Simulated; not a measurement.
**S2F (quartet): wB97M-V, B2PLYP over vertical spin and charge gaps, def2-QZVPP**

Aim: run S2F (quartet) with these functionals over vertical spin and charge gaps, and hold them against the top wave-function level at the same points.

Computed with an electronic-structure code, Gaussian basis. Level: def2-QZVPP, all electrons in the functionals, frozen cores in the correlation of double hybrids and RPA.

The runs, in order: wB97M-V, B2PLYP, at charge 0, quartet; charge 0, doublet; charge 0, sextet; charge 1, triplet; charge 1, quintet.

### Step 1. What is computed

The geometry is a PBE0/def2-TZVP stationary point (not a proven minimum).

3 atoms, charge 0, spin multiplicity 4.

Atoms are counted from 1 here; the program's logs count them from 0.

Bond lengths: F1–S2 1.740 Å, S2–S3 1.950 Å. Angles: F1–S2–S3 180.0°.

No dispersion term is added; wB97M-V holds VV10 nonlocal correlation.

The geometry shown and the zero of energy belong to the point charge 0, quartet. The yardstick, UCCSD(T), and other wave-function levels (R restricted, U unrestricted, valence and pair active spaces) come from earlier runs.

### Step 2. wB97M-V, charge 0, quartet

Input file in.yaml:

```yaml
crystal:
  periodic: [false, false, false]
  atoms:
    - {symbol: F, position_ang: [0.000000, 0.000000, 1.810100]}
    - {symbol: S, position_ang: [0.000000, 0.000000, 0.070000]}
    - {symbol: S, position_ang: [0.000000, 0.000000, -1.880100]}
basis:
  gaussian: {orbitals: "def2-QZVPP.json"}
magnetization: {spin_polarized: true, initial_magnetization: 3}
hamiltonian: {xc: {name: wB97M-V}}
output: {orbitals: {seedname: orbitals}}
```

On the command line:

```
dft run in.yaml --threads 1 --pin off --events-out ev --progress --plain --max-ram 2393MiB
```

What it wrote:

```text
Functional definition: wB97M-V
  name "wB97M-V"
  cite "Mardirossian & Head-Gordon, J. Chem. Phys. 144, 214110 (2016) doi:10.1063/1.4952647"
  cite "Becke, J. Chem. Phys. 107, 8554 (1997) doi:10.1063/1.475007"
  cite "Vydrov & Van Voorhis, J. Chem. Phys. 133, 244103 (2010) doi:10.1063/1.3521275"
  # Of w^i u^j: cxij and so on, Table III.
  parameter omega = 0.3/bohr
  parameter cx = 0.15
  parameter cx01 = 1.007
  parameter cx10 = 0.259
  parameter css00 = 0.443
  parameter css04 = -1.437
  parameter css10 = -4.535
  parameter css20 = -3.390
  parameter css43 = 4.278
  parameter cos00 = 1.000
  parameter cos10 = 1.358
  parameter cos20 = 2.924
  parameter cos21 = -8.812
  parameter cos60 = -1.390
  parameter cos61 = 9.142
  parameter b = 6.0
  parameter c = 0.01
  gx(w, u) = 1 - cx + cx01*u + cx10*w
  gss(w, u) = css00 + css04*u^4 + css10*w + css20*w^2 + css43*w^4*u^3
  gos(w, u) = cos00 + cos10*w + (cos20 + cos21*u)*w^2 + (cos60 + cos61*u)*w^6
  exchange = spin_sum(e_x_unif_sr(omega)*gx(b97_w, b97_u_x)) + cx*exact_x_sr(omega) + exact_x_lr(omega)
  correlation = spin_sum(e_c_pw_mod_same_spin*gss(b97_w, b97_u_same))
      + integral(e_c_pw_mod_opposite_spin*gos(b97_w_opposite, b97_u_opposite)) + vv10(b, c)
875 factors; their error is unknown
129 factors; integrals over basis functions are off by at most 1.2e-4 eV
mean field evaluation 1: about -24383.8835 eV, gradient 1.8e1 eV
mean field evaluation 2: about -24383.2222 eV, gradient 2.5e1 eV
mean field evaluation 4: about -24384.9919 eV, gradient 1.4e0 eV
mean field evaluation 8: about -24385.0157 eV, gradient 2.4e-2 eV
mean field evaluation 16: about -24385.0157 eV, gradient 3.0e-4 eV
mean field -24385.01572716 eV, -896.1327992160 hartree, gradient 3.0e-5 eV, S^2 3.767893; 1 other end points of the search recorded, 0 dependent functions left out
reference -24385.01576226 eV, -896.1328005058 hartree; 22, 19 occupied and 175, 178 virtual orbitals, 875 factors
Total energy: -24385.01576226 eV, -896.1328005058 hartree
```

Run time: 26 s. Hardware: 1 thread of Arm Neoverse V1, shared host; peak memory 0.55 GiB.

From the report: ⟨S²⟩ of the determinant 3.768 (pure quartet: 3.75).

### Step 3. wB97M-V, charge 0, doublet

in.yaml: that of step 2 with these lines changed.

```diff
@@ -8,3 +8,3 @@
   gaussian: {orbitals: "def2-QZVPP.json"}
-magnetization: {spin_polarized: true, initial_magnetization: 3}
+magnetization: {spin_polarized: true, initial_magnetization: 1}
 hamiltonian: {xc: {name: wB97M-V}}
```

Launched as before.

What it wrote:

```text
Functional definition: wB97M-V
  name "wB97M-V"
  cite "Mardirossian & Head-Gordon, J. Chem. Phys. 144, 214110 (2016) doi:10.1063/1.4952647"
  cite "Becke, J. Chem. Phys. 107, 8554 (1997) doi:10.1063/1.475007"
  cite "Vydrov & Van Voorhis, J. Chem. Phys. 133, 244103 (2010) doi:10.1063/1.3521275"
  # Of w^i u^j: cxij and so on, Table III.
  parameter omega = 0.3/bohr
  parameter cx = 0.15
  parameter cx01 = 1.007
  parameter cx10 = 0.259
  parameter css00 = 0.443
  parameter css04 = -1.437
  parameter css10 = -4.535
  parameter css20 = -3.390
  parameter css43 = 4.278
  parameter cos00 = 1.000
  parameter cos10 = 1.358
  parameter cos20 = 2.924
  parameter cos21 = -8.812
  parameter cos60 = -1.390
  parameter cos61 = 9.142
  parameter b = 6.0
  parameter c = 0.01
  gx(w, u) = 1 - cx + cx01*u + cx10*w
  gss(w, u) = css00 + css04*u^4 + css10*w + css20*w^2 + css43*w^4*u^3
  gos(w, u) = cos00 + cos10*w + (cos20 + cos21*u)*w^2 + (cos60 + cos61*u)*w^6
  exchange = spin_sum(e_x_unif_sr(omega)*gx(b97_w, b97_u_x)) + cx*exact_x_sr(omega) + exact_x_lr(omega)
  correlation = spin_sum(e_c_pw_mod_same_spin*gss(b97_w, b97_u_same))
      + integral(e_c_pw_mod_opposite_spin*gos(b97_w_opposite, b97_u_opposite)) + vv10(b, c)
875 factors; their error is unknown
129 factors; integrals over basis functions are off by at most 1.2e-4 eV
mean field evaluation 1: about -24382.9563 eV, gradient 2.7e1 eV
mean field evaluation 2: about -24375.3859 eV, gradient 5.8e1 eV
mean field evaluation 4: about -24385.3475 eV, gradient 3.7e0 eV
mean field evaluation 8: about -24385.4141 eV, gradient 6.2e-2 eV
mean field evaluation 16: about -24385.4264 eV, gradient 2.9e-3 eV
mean field evaluation 32: about -24385.4264 eV, gradient 3.0e-5 eV
mean field -24385.42636671 eV, -896.1478899410 hartree, gradient 1.5e-5 eV, S^2 0.754603; 4 other end points of the search recorded, 0 dependent functions left out
reference -24385.42640167 eV, -896.1478912256 hartree; 21, 20 occupied and 176, 177 virtual orbitals, 875 factors
Total energy: -24385.42640167 eV, -896.1478912256 hartree
```

Run time: 79 s. Hardware: 1 thread of Arm Neoverse V1, shared host; peak memory 0.74 GiB.

From the report: ⟨S²⟩ of the determinant 0.755 (pure doublet: 0.75).

From charge 0, quartet: -39.6 kJ/mol.

### Step 4. wB97M-V, charge 0, sextet

in.yaml: that of step 3 with these lines changed.

```diff
@@ -8,3 +8,3 @@
   gaussian: {orbitals: "def2-QZVPP.json"}
-magnetization: {spin_polarized: true, initial_magnetization: 1}
+magnetization: {spin_polarized: true, initial_magnetization: 5}
 hamiltonian: {xc: {name: wB97M-V}}
```

Same command.

What it wrote:

```text
Functional definition: wB97M-V
  name "wB97M-V"
  cite "Mardirossian & Head-Gordon, J. Chem. Phys. 144, 214110 (2016) doi:10.1063/1.4952647"
  cite "Becke, J. Chem. Phys. 107, 8554 (1997) doi:10.1063/1.475007"
  cite "Vydrov & Van Voorhis, J. Chem. Phys. 133, 244103 (2010) doi:10.1063/1.3521275"
  # Of w^i u^j: cxij and so on, Table III.
  parameter omega = 0.3/bohr
  parameter cx = 0.15
  parameter cx01 = 1.007
  parameter cx10 = 0.259
  parameter css00 = 0.443
  parameter css04 = -1.437
  parameter css10 = -4.535
  parameter css20 = -3.390
  parameter css43 = 4.278
  parameter cos00 = 1.000
  parameter cos10 = 1.358
  parameter cos20 = 2.924
  parameter cos21 = -8.812
  parameter cos60 = -1.390
  parameter cos61 = 9.142
  parameter b = 6.0
  parameter c = 0.01
  gx(w, u) = 1 - cx + cx01*u + cx10*w
  gss(w, u) = css00 + css04*u^4 + css10*w + css20*w^2 + css43*w^4*u^3
  gos(w, u) = cos00 + cos10*w + (cos20 + cos21*u)*w^2 + (cos60 + cos61*u)*w^6
  exchange = spin_sum(e_x_unif_sr(omega)*gx(b97_w, b97_u_x)) + cx*exact_x_sr(omega) + exact_x_lr(omega)
  correlation = spin_sum(e_c_pw_mod_same_spin*gss(b97_w, b97_u_same))
      + integral(e_c_pw_mod_opposite_spin*gos(b97_w_opposite, b97_u_opposite)) + vv10(b, c)
875 factors; their error is unknown
129 factors; integrals over basis functions are off by at most 1.2e-4 eV
mean field evaluation 1: about -24376.4218 eV, gradient 1.4e1 eV
mean field evaluation 2: about -24376.2290 eV, gradient 1.9e1 eV
mean field evaluation 4: about -24377.3850 eV, gradient 1.3e0 eV
mean field evaluation 8: about -24377.4235 eV, gradient 1.2e-1 eV
mean field evaluation 16: about -24377.4365 eV, gradient 1.8e-3 eV
mean field -24377.43646530 eV, -895.8542664801 hartree, gradient 8.3e-5 eV, S^2 8.760918; 0 other end points of the search recorded, 0 dependent functions left out
reference -24377.43649902 eV, -895.8542677192 hartree; 23, 18 occupied and 174, 179 virtual orbitals, 875 factors
Total energy: -24377.43649902 eV, -895.8542677192 hartree
```

It took 26 s on 1 thread of Arm Neoverse V1, shared host; peak memory 0.55 GiB.

From the report: ⟨S²⟩ of the determinant 8.761 (pure sextet: 8.75).

From charge 0, quartet: +731.3 kJ/mol.

### Step 5. wB97M-V, charge 1, triplet

in.yaml: that of step 4 with these lines changed.

```diff
@@ -8,3 +8,4 @@
   gaussian: {orbitals: "def2-QZVPP.json"}
-magnetization: {spin_polarized: true, initial_magnetization: 5}
+total_charge: 1
+magnetization: {spin_polarized: true, initial_magnetization: 2}
 hamiltonian: {xc: {name: wB97M-V}}
```

Launched as before.

What it wrote:

```text
Functional definition: wB97M-V
  name "wB97M-V"
  cite "Mardirossian & Head-Gordon, J. Chem. Phys. 144, 214110 (2016) doi:10.1063/1.4952647"
  cite "Becke, J. Chem. Phys. 107, 8554 (1997) doi:10.1063/1.475007"
  cite "Vydrov & Van Voorhis, J. Chem. Phys. 133, 244103 (2010) doi:10.1063/1.3521275"
  # Of w^i u^j: cxij and so on, Table III.
  parameter omega = 0.3/bohr
  parameter cx = 0.15
  parameter cx01 = 1.007
  parameter cx10 = 0.259
  parameter css00 = 0.443
  parameter css04 = -1.437
  parameter css10 = -4.535
  parameter css20 = -3.390
  parameter css43 = 4.278
  parameter cos00 = 1.000
  parameter cos10 = 1.358
  parameter cos20 = 2.924
  parameter cos21 = -8.812
  parameter cos60 = -1.390
  parameter cos61 = 9.142
  parameter b = 6.0
  parameter c = 0.01
  gx(w, u) = 1 - cx + cx01*u + cx10*w
  gss(w, u) = css00 + css04*u^4 + css10*w + css20*w^2 + css43*w^4*u^3
  gos(w, u) = cos00 + cos10*w + (cos20 + cos21*u)*w^2 + (cos60 + cos61*u)*w^6
  exchange = spin_sum(e_x_unif_sr(omega)*gx(b97_w, b97_u_x)) + cx*exact_x_sr(omega) + exact_x_lr(omega)
  correlation = spin_sum(e_c_pw_mod_same_spin*gss(b97_w, b97_u_same))
      + integral(e_c_pw_mod_opposite_spin*gos(b97_w_opposite, b97_u_opposite)) + vv10(b, c)
875 factors; their error is unknown
129 factors; integrals over basis functions are off by at most 1.2e-4 eV
mean field evaluation 1: about -24365.8026 eV, gradient 5.1e1 eV
mean field evaluation 2: about -24249.4377 eV, gradient 1.6e2 eV
mean field evaluation 4: about -24374.8195 eV, gradient 7.0e0 eV
mean field evaluation 8: about -24375.0508 eV, gradient 2.0e-1 eV
mean field evaluation 16: about -24375.0677 eV, gradient 2.7e-2 eV
mean field evaluation 32: about -24375.0679 eV, gradient 3.8e-5 eV
mean field -24375.06793483 eV, -895.7672245904 hartree, gradient 3.8e-5 eV, S^2 2.029056; 4 other end points of the search recorded, 0 dependent functions left out
reference -24375.06797261 eV, -895.7672259789 hartree; 21, 19 occupied and 176, 178 virtual orbitals, 875 factors
Total energy: -24375.06797261 eV, -895.7672259789 hartree
```

It took 77 s on 1 thread of Arm Neoverse V1, shared host; peak memory 0.74 GiB.

From the report: ⟨S²⟩ of the determinant 2.029 (pure triplet: 2.00).

From charge 0, quartet: +959.8 kJ/mol.

### Step 6. wB97M-V, charge 1, quintet

in.yaml: that of step 5 with these lines changed.

```diff
@@ -9,3 +9,3 @@
 total_charge: 1
-magnetization: {spin_polarized: true, initial_magnetization: 2}
+magnetization: {spin_polarized: true, initial_magnetization: 4}
 hamiltonian: {xc: {name: wB97M-V}}
```

The command is unchanged.

What it wrote:

```text
Functional definition: wB97M-V
  name "wB97M-V"
  cite "Mardirossian & Head-Gordon, J. Chem. Phys. 144, 214110 (2016) doi:10.1063/1.4952647"
  cite "Becke, J. Chem. Phys. 107, 8554 (1997) doi:10.1063/1.475007"
  cite "Vydrov & Van Voorhis, J. Chem. Phys. 133, 244103 (2010) doi:10.1063/1.3521275"
  # Of w^i u^j: cxij and so on, Table III.
  parameter omega = 0.3/bohr
  parameter cx = 0.15
  parameter cx01 = 1.007
  parameter cx10 = 0.259
  parameter css00 = 0.443
  parameter css04 = -1.437
  parameter css10 = -4.535
  parameter css20 = -3.390
  parameter css43 = 4.278
  parameter cos00 = 1.000
  parameter cos10 = 1.358
  parameter cos20 = 2.924
  parameter cos21 = -8.812
  parameter cos60 = -1.390
  parameter cos61 = 9.142
  parameter b = 6.0
  parameter c = 0.01
  gx(w, u) = 1 - cx + cx01*u + cx10*w
  gss(w, u) = css00 + css04*u^4 + css10*w + css20*w^2 + css43*w^4*u^3
  gos(w, u) = cos00 + cos10*w + (cos20 + cos21*u)*w^2 + (cos60 + cos61*u)*w^6
  exchange = spin_sum(e_x_unif_sr(omega)*gx(b97_w, b97_u_x)) + cx*exact_x_sr(omega) + exact_x_lr(omega)
  correlation = spin_sum(e_c_pw_mod_same_spin*gss(b97_w, b97_u_same))
      + integral(e_c_pw_mod_opposite_spin*gos(b97_w_opposite, b97_u_opposite)) + vv10(b, c)
875 factors; their error is unknown
129 factors; integrals over basis functions are off by at most 1.2e-4 eV
mean field evaluation 1: about -24365.4556 eV, gradient 4.8e1 eV
mean field evaluation 2: about -24299.3866 eV, gradient 1.3e2 eV
mean field evaluation 4: about -24373.3306 eV, gradient 3.6e0 eV
mean field evaluation 8: about -24373.4126 eV, gradient 1.3e-1 eV
mean field evaluation 16: about -24373.4265 eV, gradient 2.2e-3 eV
mean field -24373.42649070 eV, -895.7069026315 hartree, gradient 3.4e-5 eV, S^2 6.014575; 0 other end points of the search recorded, 0 dependent functions left out
reference -24373.42652832 eV, -895.7069040138 hartree; 22, 18 occupied and 175, 179 virtual orbitals, 875 factors
Total energy: -24373.42652832 eV, -895.7069040138 hartree
```

It took 26 s on 1 thread of Arm Neoverse V1, shared host; peak memory 0.54 GiB.

From the report: ⟨S²⟩ of the determinant 6.015 (pure quintet: 6.00).

From charge 0, quartet: +1118.2 kJ/mol.

[end of part 1 of 2]
